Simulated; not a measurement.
# AlH₃O (singlet): PBE0, B3LYP over a scan of the distance Al1–O2, cc-pVDZ

Aim: run AlH₃O (singlet) with these functionals over a scan of the distance Al1–O2, and hold them against the top wave-function level at the same points.

Program: an electronic-structure code, Gaussian basis. Level of theory: cc-pVDZ, all electrons in the functionals. These are calculated values, not measurements.

Plan: PBE0, B3LYP, at 1.304 Å; 1.515 Å; 1.656 Å; 1.829 Å; 2.045 Å; 2.317 Å; 2.669 Å; 3.034 Å; 3.590 Å; 4.555 Å; 5.618 Å.

23 further runs of the same task are left out: 2 for a mislabelled method, 10 for a known fault of the program, 7 that didn't finish, 4 set aside as unsound or not needed.

### Step 1. The system

The geometry derives from a PBE0/def2-TZVP stationary point (not a proven minimum). One bond is set to the value named and the two fragments are kept rigid.

5 atoms, charge 0, spin multiplicity 1.

Atoms are counted from 1 here; the program's logs count them from 0.

Bond lengths: Al1–O2 1.656 Å, Al1–H3 1.581 Å, Al1–H4 1.581 Å, O2–H5 0.944 Å. Angles: O2–Al1–H3 118.7°, O2–Al1–H4 118.7°, H3–Al1–H4 122.6°, Al1–O2–H5 180.0°.

As a file:

```
Al    0.0000    0.0000    0.5996
O     0.0000    0.0000   -1.0564
H     0.0000    1.3868    1.3596
H     0.0000   -1.3868    1.3596
H     0.0000    0.0000   -2.0006
```

No dispersion term is added. B3LYP takes the VWN-RPA correlation.

The geometry shown and the zero of energy belong to the point 1.656 Å. The yardstick, RCCSDT(Q), and other wave-function levels (R restricted, U unrestricted, valence and pair active spaces) come from earlier runs.

### Step 2. PBE0, 1.304 Å

Contents of in.yaml:

```yaml
crystal:
  periodic: [false, false, false]
  atoms:
    - {symbol: Al, position_ang: [0.000000, 0.000000, 0.469456]}
    - {symbol: O, position_ang: [0.000000, 0.000000, -0.834544]}
    - {symbol: H, position_ang: [0.000000, 1.386849, 1.229467]}
    - {symbol: H, position_ang: [0.000000, -1.386849, 1.229467]}
    - {symbol: H, position_ang: [0.000000, 0.000000, -1.778769]}
basis:
  gaussian: {orbitals: cc-pVDZ}
hamiltonian: {xc: {name: PBE0}}
output: {orbitals: {seedname: orbitals}}
```

The run is started by

```
dft run in.yaml --threads 1 --pin off --events-out ev --progress --plain --max-ram 2393MiB
```

Log:

```text
Functional definition: PBE0
  name "PBE0"
  cite "Adamo & Barone, J. Chem. Phys. 110, 6158 (1999) doi:10.1063/1.478522"
  cite "Perdew, Burke & Ernzerhof, Phys. Rev. Lett. 77, 3865 (1996) doi:10.1103/PhysRevLett.77.3865"
  parent pbe
  parameter a = 0.25
  parameter kappa = 0.804
  parameter beta = 0.06672455060314922
  exchange = (1 - a)*pbe_x(kappa = kappa, mu = beta*pi^2/3) + a*exact_x
  correlation = pbe_c(beta = beta)
440 factors; integrals over basis functions are off by at most 1.3e-3 eV
mean field evaluation 1: about -8677.5385 eV, gradient 6.0e1 eV
mean field evaluation 2: about -8668.8265 eV, gradient 9.0e1 eV
mean field evaluation 4: about -8683.4850 eV, gradient 7.2e-1 eV
mean field evaluation 8: about -8683.4835 eV, gradient 1.3e-2 eV
mean field -8683.48349360 eV, -319.1121325131 hartree, gradient 2.2e-5 eV, S^2 0.000000; 0 other end points of the search recorded, 0 dependent functions left out
reference -8683.48352199 eV, -319.1121335565 hartree; 12, 12 occupied and 35, 35 virtual orbitals, 440 factors
Total energy: -8683.48352199 eV, -319.1121335565 hartree
```

Wall time 0.57 s (1 thread of Arm Neoverse V2, shared host).

### Step 3. PBE0, 1.515 Å

Contents of in.yaml:

```yaml
crystal:
  periodic: [false, false, false]
  atoms:
    - {symbol: Al, position_ang: [0.000000, 0.000000, 0.547460]}
    - {symbol: O, position_ang: [0.000000, 0.000000, -0.967540]}
    - {symbol: H, position_ang: [0.000000, 1.386849, 1.307471]}
    - {symbol: H, position_ang: [0.000000, -1.386849, 1.307471]}
    - {symbol: H, position_ang: [0.000000, 0.000000, -1.911765]}
basis:
  gaussian: {orbitals: cc-pVDZ}
hamiltonian: {xc: {name: PBE0}}
output: {forces: true, orbitals: {seedname: orbitals}}
```

Same command.

Log, shortened:

```text
Functional definition: PBE0
  name "PBE0"
  cite "Adamo & Barone, J. Chem. Phys. 110, 6158 (1999) doi:10.1063/1.478522"
  cite "Perdew, Burke & Ernzerhof, Phys. Rev. Lett. 77, 3865 (1996) doi:10.1103/PhysRevLett.77.3865"
  parent pbe
[...]
437 factors; integrals over basis functions are off by at most 1.4e-3 eV
[...]
mean field -8687.36220904 eV, -319.2546726766 hartree, gradient 5.2e-5 eV, S^2 0.000000; 0 other end points of the search recorded, 0 dependent functions left out
[...]
reference -8687.36223790 eV, -319.2546737372 hartree; 12, 12 occupied and 35, 35 virtual orbitals, 437 factors
Total energy: -8687.36223790 eV, -319.2546737372 hartree
Atom 0 at     0.000000     0.000000     0.547460 Å, force     0.000000     0.000000     7.822939 eV/Å
Atom 1 at     0.000000     0.000000    -0.967540 Å, force    -0.000000    -0.000000    -7.884752 eV/Å
Atom 2 at     0.000000     1.386849     1.307471 Å, force    -0.000000     0.161853     0.150332 eV/Å
Atom 3 at     0.000000    -1.386849     1.307471 Å, force     0.000000    -0.161853     0.150332 eV/Å
Atom 4 at     0.000000     0.000000    -1.911765 Å, force    -0.000000    -0.000000    -0.238852 eV/Å
Dipole moment:     0.000000     0.000000    -0.373246 e Å
```

It took 0.69 s on 1 thread of Arm Neoverse V2, shared host.

### Step 4. PBE0, 1.656 Å

Contents of in.yaml:

```yaml
crystal:
  periodic: [false, false, false]
  atoms:
    - {symbol: Al, position_ang: [0.000000, 0.000000, 0.599556]}
    - {symbol: O, position_ang: [0.000000, 0.000000, -1.056365]}
    - {symbol: H, position_ang: [0.000000, 1.386849, 1.359567]}
    - {symbol: H, position_ang: [0.000000, -1.386849, 1.359567]}
    - {symbol: H, position_ang: [0.000000, 0.000000, -2.000590]}
basis:
  gaussian: {orbitals: cc-pVDZ}
hamiltonian: {xc: {name: PBE0}}
output: {forces: true, orbitals: {seedname: orbitals}}
```

The command is unchanged.

Log, shortened:

```text
Functional definition: PBE0
  name "PBE0"
  cite "Adamo & Barone, J. Chem. Phys. 110, 6158 (1999) doi:10.1063/1.478522"
  cite "Perdew, Burke & Ernzerhof, Phys. Rev. Lett. 77, 3865 (1996) doi:10.1103/PhysRevLett.77.3865"
  parent pbe
[...]
437 factors; integrals over basis functions are off by at most 1.4e-3 eV
[...]
mean field -8687.95605099 eV, -319.2764959658 hartree, gradient 6.0e-6 eV, S^2 0.000000; 0 other end points of the search recorded, 0 dependent functions left out
[...]
reference -8687.95608011 eV, -319.2764970360 hartree; 12, 12 occupied and 35, 35 virtual orbitals, 437 factors
Total energy: -8687.95608011 eV, -319.2764970360 hartree
Atom 0 at     0.000000     0.000000     0.599556 Å, force     0.000000     0.000000     0.970734 eV/Å
Atom 1 at     0.000000     0.000000    -1.056365 Å, force    -0.000000     0.000000    -0.804451 eV/Å
Atom 2 at     0.000000     1.386849     1.359567 Å, force    -0.000000     0.135366     0.045754 eV/Å
Atom 3 at     0.000000    -1.386849     1.359567 Å, force    -0.000000    -0.135366     0.045754 eV/Å
Atom 4 at     0.000000     0.000000    -2.000590 Å, force     0.000000     0.000000    -0.257792 eV/Å
Dipole moment:     0.000000     0.000000    -0.253465 e Å
```

Wall time 0.69 s (1 thread of Arm Neoverse V2, shared host).

### Step 5. PBE0, 1.829 Å

Contents of in.yaml:

```yaml
crystal:
  periodic: [false, false, false]
  atoms:
    - {symbol: Al, position_ang: [0.000000, 0.000000, 0.663541]}
    - {symbol: O, position_ang: [0.000000, 0.000000, -1.165459]}
    - {symbol: H, position_ang: [0.000000, 1.386849, 1.423552]}
    - {symbol: H, position_ang: [0.000000, -1.386849, 1.423552]}
    - {symbol: H, position_ang: [0.000000, 0.000000, -2.109684]}
basis:
  gaussian: {orbitals: cc-pVDZ}
hamiltonian: {xc: {name: PBE0}}
output: {forces: true, orbitals: {seedname: orbitals}}
```

Same command.

Log, shortened:

```text
Functional definition: PBE0
  name "PBE0"
  cite "Adamo & Barone, J. Chem. Phys. 110, 6158 (1999) doi:10.1063/1.478522"
  cite "Perdew, Burke & Ernzerhof, Phys. Rev. Lett. 77, 3865 (1996) doi:10.1103/PhysRevLett.77.3865"
  parent pbe
[...]
437 factors; integrals over basis functions are off by at most 1.4e-3 eV
[...]
mean field -8687.72870296 eV, -319.2681410796 hartree, gradient 2.2e-5 eV, S^2 0.000000; 0 other end points of the search recorded, 0 dependent functions left out
[...]
reference -8687.72873224 eV, -319.2681421558 hartree; 12, 12 occupied and 35, 35 virtual orbitals, 437 factors
Total energy: -8687.72873224 eV, -319.2681421558 hartree
Atom 0 at     0.000000     0.000000     0.663541 Å, force    -0.000000    -0.000000    -2.959591 eV/Å
Atom 1 at     0.000000     0.000000    -1.165459 Å, force     0.000000     0.000000     3.447147 eV/Å
Atom 2 at     0.000000     1.386849     1.423552 Å, force     0.000000     0.116663    -0.070983 eV/Å
Atom 3 at     0.000000    -1.386849     1.423552 Å, force     0.000000    -0.116663    -0.070983 eV/Å
Atom 4 at     0.000000     0.000000    -2.109684 Å, force    -0.000000    -0.000000    -0.345590 eV/Å
Dipole moment:    -0.000000     0.000000    -0.088670 e Å
```

Wall time 0.69 s (1 thread of Arm Neoverse V2, shared host).

From 1.656 Å: +21.9 kJ/mol.

### Step 6. PBE0, 2.045 Å

Contents of in.yaml:

```yaml
crystal:
  periodic: [false, false, false]
  atoms:
    - {symbol: Al, position_ang: [0.000000, 0.000000, 0.743394]}
    - {symbol: O, position_ang: [0.000000, 0.000000, -1.301606]}
    - {symbol: H, position_ang: [0.000000, 1.386849, 1.503405]}
    - {symbol: H, position_ang: [0.000000, -1.386849, 1.503405]}
    - {symbol: H, position_ang: [0.000000, 0.000000, -2.245831]}
basis:
  gaussian: {orbitals: cc-pVDZ}
hamiltonian: {xc: {name: PBE0}}
output: {orbitals: {seedname: orbitals}}
```

Launched as before.

Log:

```text
Functional definition: PBE0
  name "PBE0"
  cite "Adamo & Barone, J. Chem. Phys. 110, 6158 (1999) doi:10.1063/1.478522"
  cite "Perdew, Burke & Ernzerhof, Phys. Rev. Lett. 77, 3865 (1996) doi:10.1103/PhysRevLett.77.3865"
  parent pbe
  parameter a = 0.25
  parameter kappa = 0.804
  parameter beta = 0.06672455060314922
  exchange = (1 - a)*pbe_x(kappa = kappa, mu = beta*pi^2/3) + a*exact_x
  correlation = pbe_c(beta = beta)
437 factors; integrals over basis functions are off by at most 1.4e-3 eV
mean field evaluation 1: about -8681.5229 eV, gradient 5.3e1 eV
mean field evaluation 2: about -8630.4803 eV, gradient 1.5e2 eV
mean field evaluation 4: about -8686.8125 eV, gradient 1.7e0 eV
mean field evaluation 8: about -8686.8188 eV, gradient 7.3e-2 eV
mean field -8686.81878352 eV, -319.2347021573 hartree, gradient 2.4e-5 eV, S^2 0.000000; 0 other end points of the search recorded, 0 dependent functions left out
reference -8686.81881275 eV, -319.2347032312 hartree; 12, 12 occupied and 35, 35 virtual orbitals, 437 factors
Total energy: -8686.81881275 eV, -319.2347032312 hartree
```

Wall time 0.57 s (1 thread of Arm Neoverse V2, shared host).

From 1.656 Å: +109.7 kJ/mol.

### Step 7. PBE0, 2.317 Å

Contents of in.yaml:

```yaml
crystal:
  periodic: [false, false, false]
  atoms:
    - {symbol: Al, position_ang: [0.000000, 0.000000, 0.843948]}
    - {symbol: O, position_ang: [0.000000, 0.000000, -1.473052]}
    - {symbol: H, position_ang: [0.000000, 1.386849, 1.603959]}
    - {symbol: H, position_ang: [0.000000, -1.386849, 1.603959]}
    - {symbol: H, position_ang: [0.000000, 0.000000, -2.417277]}
basis:
  gaussian: {orbitals: cc-pVDZ}
hamiltonian: {xc: {name: PBE0}}
output: {forces: true, orbitals: {seedname: orbitals}}
```

Same command.

Log, shortened:

```text
Functional definition: PBE0
  name "PBE0"
  cite "Adamo & Barone, J. Chem. Phys. 110, 6158 (1999) doi:10.1063/1.478522"
  cite "Perdew, Burke & Ernzerhof, Phys. Rev. Lett. 77, 3865 (1996) doi:10.1103/PhysRevLett.77.3865"
  parent pbe
[...]
440 factors; integrals over basis functions are off by at most 9.9e-4 eV
[...]
mean field -8685.43301350 eV, -319.1837760483 hartree, gradient 9.1e-6 eV, S^2 0.000000; 0 other end points of the search recorded, 0 dependent functions left out
[...]
reference -8685.43304253 eV, -319.1837771151 hartree; 12, 12 occupied and 35, 35 virtual orbitals, 440 factors
Total energy: -8685.43304253 eV, -319.1837771151 hartree
Atom 0 at     0.000000     0.000000     0.843948 Å, force    -0.000000     0.000000    -4.375913 eV/Å
Atom 1 at     0.000000     0.000000    -1.473052 Å, force    -0.000000    -0.000000     5.749699 eV/Å
Atom 2 at     0.000000     1.386849     1.603959 Å, force     0.000000     0.124850    -0.335581 eV/Å
Atom 3 at     0.000000    -1.386849     1.603959 Å, force     0.000000    -0.124850    -0.335581 eV/Å
Atom 4 at     0.000000     0.000000    -2.417277 Å, force     0.000000     0.000000    -0.702624 eV/Å
Dipole moment:    -0.000000     0.000000     0.408729 e Å
```

Run time: 0.69 s. Hardware: 1 thread of Arm Neoverse V2, shared host.

From 1.656 Å: +243.4 kJ/mol.

### Step 8. PBE0, 2.669 Å

Contents of in.yaml:

```yaml
crystal:
  periodic: [false, false, false]
  atoms:
    - {symbol: Al, position_ang: [0.000000, 0.000000, 0.974078]}
    - {symbol: O, position_ang: [0.000000, 0.000000, -1.694922]}
    - {symbol: H, position_ang: [0.000000, 1.386849, 1.734089]}
    - {symbol: H, position_ang: [0.000000, -1.386849, 1.734089]}
    - {symbol: H, position_ang: [0.000000, 0.000000, -2.639147]}
basis:
  gaussian: {orbitals: cc-pVDZ}
magnetization: {spin_polarized: true, initial_magnetization: 0}
hamiltonian: {xc: {name: PBE0}}
output: {orbitals: {seedname: orbitals}}
```

Launched as before.

Log, shortened:

```text
Functional definition: PBE0
  name "PBE0"
  cite "Adamo & Barone, J. Chem. Phys. 110, 6158 (1999) doi:10.1063/1.478522"
  cite "Perdew, Burke & Ernzerhof, Phys. Rev. Lett. 77, 3865 (1996) doi:10.1103/PhysRevLett.77.3865"
  parent pbe
[...]
439 factors; integrals over basis functions are off by at most 1.0e-3 eV
[...]
mean field -8683.79941511 eV, -319.1237424148 hartree, gradient 5.2e-6 eV, S^2 0.000000; 3 other end points of the search recorded, 0 dependent functions left out
reference -8683.79944432 eV, -319.1237434879 hartree; 12, 12 occupied and 35, 35 virtual orbitals, 439 factors
Total energy: -8683.79944432 eV, -319.1237434879 hartree
```

Run time: 1.8 s. Hardware: 1 thread of Arm Neoverse V2, shared host.

From the report: ⟨S²⟩ of the determinant 0.000 (pure singlet: 0.00).

From 1.656 Å: +401.1 kJ/mol.

### Step 9. PBE0, 3.034 Å

Contents of in.yaml:

```yaml
crystal:
  periodic: [false, false, false]
  atoms:
    - {symbol: Al, position_ang: [0.000000, 0.000000, 1.109014]}
    - {symbol: O, position_ang: [0.000000, 0.000000, -1.924986]}
    - {symbol: H, position_ang: [0.000000, 1.386849, 1.869025]}
    - {symbol: H, position_ang: [0.000000, -1.386849, 1.869025]}
    - {symbol: H, position_ang: [0.000000, 0.000000, -2.869211]}
basis:
  gaussian: {orbitals: cc-pVDZ}
magnetization: {spin_polarized: true, initial_magnetization: 0}
hamiltonian: {xc: {name: PBE0}}
output: {forces: true, orbitals: {seedname: orbitals}}
```

Same command.

Log, shortened:

```text
Functional definition: PBE0
  name "PBE0"
  cite "Adamo & Barone, J. Chem. Phys. 110, 6158 (1999) doi:10.1063/1.478522"
  cite "Perdew, Burke & Ernzerhof, Phys. Rev. Lett. 77, 3865 (1996) doi:10.1103/PhysRevLett.77.3865"
  parent pbe
[...]
439 factors; integrals over basis functions are off by at most 1.0e-3 eV
[...]
mean field -8682.85969656 eV, -319.0892083950 hartree, gradient 9.9e-9 eV, S^2 0.720965; 15 other end points of the search recorded, 0 dependent functions left out
[...]
reference -8682.85972847 eV, -319.0892095675 hartree; 12, 12 occupied and 35, 35 virtual orbitals, 439 factors
WARN: the results are in doubt because the forces break the atoms' symmetry
Total energy: -8682.85972847 eV, -319.0892095675 hartree
Atom 0 at     0.000000     0.000000     1.109014 Å, force    -0.974317     0.000000    -0.855032 eV/Å
Atom 1 at     0.000000     0.000000    -1.924986 Å, force     1.448006    -0.000000     2.251397 eV/Å
Atom 2 at     0.000000     1.386849     1.869025 Å, force     0.264741     0.287620     0.101758 eV/Å
Atom 3 at     0.000000    -1.386849     1.869025 Å, force     0.264741    -0.287620     0.101758 eV/Å
Atom 4 at     0.000000     0.000000    -2.869211 Å, force    -1.003171    -0.000000    -1.599881 eV/Å
Dipole moment:     0.129075     0.000000     0.086042 e Å
In doubt: the forces break the atoms' symmetry
```

Wall time 14 s (1 thread of Arm Neoverse V2, shared host).

From the report: ⟨S²⟩ of the determinant 0.721 (pure singlet: 0.00). The determinant is far from a pure spin state, so its energy mixes those of several spin states (harmless only where they are near-degenerate, as at dissociation). Mind the lines of doubt at the end of the log.

From 1.656 Å: +491.7 kJ/mol.

### Step 10. PBE0, 3.590 Å

Contents of in.yaml:

```yaml
crystal:
  periodic: [false, false, false]
  atoms:
    - {symbol: Al, position_ang: [0.000000, 0.000000, 1.314559]}
    - {symbol: O, position_ang: [0.000000, 0.000000, -2.275441]}
    - {symbol: H, position_ang: [0.000000, 1.386849, 2.074570]}
    - {symbol: H, position_ang: [0.000000, -1.386849, 2.074570]}
    - {symbol: H, position_ang: [0.000000, 0.000000, -3.219666]}
basis:
  gaussian: {orbitals: cc-pVDZ}
magnetization: {spin_polarized: true, initial_magnetization: 0}
hamiltonian: {xc: {name: PBE0}}
output: {orbitals: {seedname: orbitals}}
```

The command is unchanged.

Log, shortened:

```text
Functional definition: PBE0
  name "PBE0"
  cite "Adamo & Barone, J. Chem. Phys. 110, 6158 (1999) doi:10.1063/1.478522"
  cite "Perdew, Burke & Ernzerhof, Phys. Rev. Lett. 77, 3865 (1996) doi:10.1103/PhysRevLett.77.3865"
  parent pbe
[...]
441 factors; integrals over basis functions are off by at most 1.0e-3 eV
[...]
mean field -8682.81407693 eV, -319.0875319045 hartree, gradient 2.0e-6 eV, S^2 1.003228; 11 other end points of the search recorded, 0 dependent functions left out
reference -8682.81410912 eV, -319.0875330874 hartree; 12, 12 occupied and 35, 35 virtual orbitals, 441 factors
Total energy: -8682.81410912 eV, -319.0875330874 hartree
```

Wall time 19 s (1 thread of Arm Neoverse V2, shared host).

From the report: ⟨S²⟩ of the determinant 1.003 (pure singlet: 0.00). The determinant is far from a pure spin state, so its energy mixes those of several spin states (harmless only where they are near-degenerate, as at dissociation).

From 1.656 Å: +496.1 kJ/mol.

### Step 11. PBE0, 4.555 Å

Contents of in.yaml:

```yaml
crystal:
  periodic: [false, false, false]
  atoms:
    - {symbol: Al, position_ang: [0.000000, 0.000000, 1.671307]}
    - {symbol: O, position_ang: [0.000000, 0.000000, -2.883693]}
    - {symbol: H, position_ang: [0.000000, 1.386849, 2.431318]}
    - {symbol: H, position_ang: [0.000000, -1.386849, 2.431318]}
    - {symbol: H, position_ang: [0.000000, 0.000000, -3.827918]}
basis:
  gaussian: {orbitals: cc-pVDZ}
magnetization: {spin_polarized: true, initial_magnetization: 0}
hamiltonian: {xc: {name: PBE0}}
output: {orbitals: {seedname: orbitals}}
```

The command is unchanged.

Log, shortened:

```text
Functional definition: PBE0
  name "PBE0"
  cite "Adamo & Barone, J. Chem. Phys. 110, 6158 (1999) doi:10.1063/1.478522"
  cite "Perdew, Burke & Ernzerhof, Phys. Rev. Lett. 77, 3865 (1996) doi:10.1103/PhysRevLett.77.3865"
  parent pbe
[...]
441 factors; integrals over basis functions are off by at most 1.0e-3 eV
[...]
mean field -8682.82042448 eV, -319.0877651726 hartree, gradient 2.5e-6 eV, S^2 1.003126; 12 other end points of the search recorded, 0 dependent functions left out
reference -8682.82045966 eV, -319.0877664653 hartree; 12, 12 occupied and 35, 35 virtual orbitals, 441 factors
Total energy: -8682.82045966 eV, -319.0877664653 hartree
```

Wall time 16 s (1 thread of Arm Neoverse V2, shared host).

From the report: ⟨S²⟩ of the determinant 1.003 (pure singlet: 0.00). The determinant is far from a pure spin state, so its energy mixes those of several spin states (harmless only where they are near-degenerate, as at dissociation).

From 1.656 Å: +495.5 kJ/mol.

### Step 12. PBE0, 5.618 Å

Contents of in.yaml:

```yaml
crystal:
  periodic: [false, false, false]
  atoms:
    - {symbol: Al, position_ang: [0.000000, 0.000000, 2.064284]}
    - {symbol: O, position_ang: [0.000000, 0.000000, -3.553716]}
    - {symbol: H, position_ang: [0.000000, 1.386849, 2.824295]}
    - {symbol: H, position_ang: [0.000000, -1.386849, 2.824295]}
    - {symbol: H, position_ang: [0.000000, 0.000000, -4.497941]}
basis:
  gaussian: {orbitals: cc-pVDZ}
magnetization: {spin_polarized: true, initial_magnetization: 0}
hamiltonian: {xc: {name: PBE0}}
output: {orbitals: {seedname: orbitals}}
```

Launched as before.

Log, shortened:

```text
Functional definition: PBE0
  name "PBE0"
  cite "Adamo & Barone, J. Chem. Phys. 110, 6158 (1999) doi:10.1063/1.478522"
  cite "Perdew, Burke & Ernzerhof, Phys. Rev. Lett. 77, 3865 (1996) doi:10.1103/PhysRevLett.77.3865"
  parent pbe
[...]
441 factors; integrals over basis functions are off by at most 1.0e-3 eV
[...]
mean field -8682.81397880 eV, -319.0875282980 hartree, gradient 6.6e-6 eV, S^2 1.003105; 8 other end points of the search recorded, 0 dependent functions left out
reference -8682.81401380 eV, -319.0875295843 hartree; 12, 12 occupied and 35, 35 virtual orbitals, 441 factors
Total energy: -8682.81401380 eV, -319.0875295843 hartree
```

Run time: 14 s. Hardware: 1 thread of Arm Neoverse V2, shared host.

From the report: ⟨S²⟩ of the determinant 1.003 (pure singlet: 0.00). The determinant is far from a pure spin state, so its energy mixes those of several spin states (harmless only where they are near-degenerate, as at dissociation).

From 1.656 Å: +496.1 kJ/mol.

### Step 13. B3LYP, 1.304 Å

Contents of in.yaml:

```yaml
crystal:
  periodic: [false, false, false]
  atoms:
    - {symbol: Al, position_ang: [0.000000, 0.000000, 0.469456]}
    - {symbol: O, position_ang: [0.000000, 0.000000, -0.834544]}
    - {symbol: H, position_ang: [0.000000, 1.386849, 1.229467]}
    - {symbol: H, position_ang: [0.000000, -1.386849, 1.229467]}
    - {symbol: H, position_ang: [0.000000, 0.000000, -1.778769]}
basis:
  gaussian: {orbitals: cc-pVDZ}
hamiltonian: {xc: {name: B3LYP}}
```

The command is unchanged.

Log, shortened:

```text
Functional definition: B3LYP
  name "B3LYP"
  cite "Stephens, Devlin, Chabalowski & Frisch, J. Phys. Chem. 98, 11623 (1994) doi:10.1021/j100096a001"
  cite "Becke, Phys. Rev. A 38, 3098 (1988) doi:10.1103/PhysRevA.38.3098"
  cite "Lee, Yang & Parr, Phys. Rev. B 37, 785 (1988) doi:10.1103/PhysRevB.37.785"
  cite "Vosko, Wilk & Nusair, Can. J. Phys. 58, 1200 (1980) doi:10.1139/p80-159"
[...]
440 factors; integrals over basis functions are off by at most 1.3e-3 eV
[...]
mean field -8689.61192871 eV, -319.3373483496 hartree, gradient 2.3e-5 eV, S^2 0.000000; 0 other end points of the search recorded, 0 dependent functions left out
reference -8689.61214425 eV, -319.3373562705 hartree; 12, 12 occupied and 35, 35 virtual orbitals, 440 factors
Total energy: -8689.61214425 eV, -319.3373562705 hartree
```

Run time: 0.57 s. Hardware: 1 thread of Arm Neoverse V2, shared host.

[end of part 1 of 2]
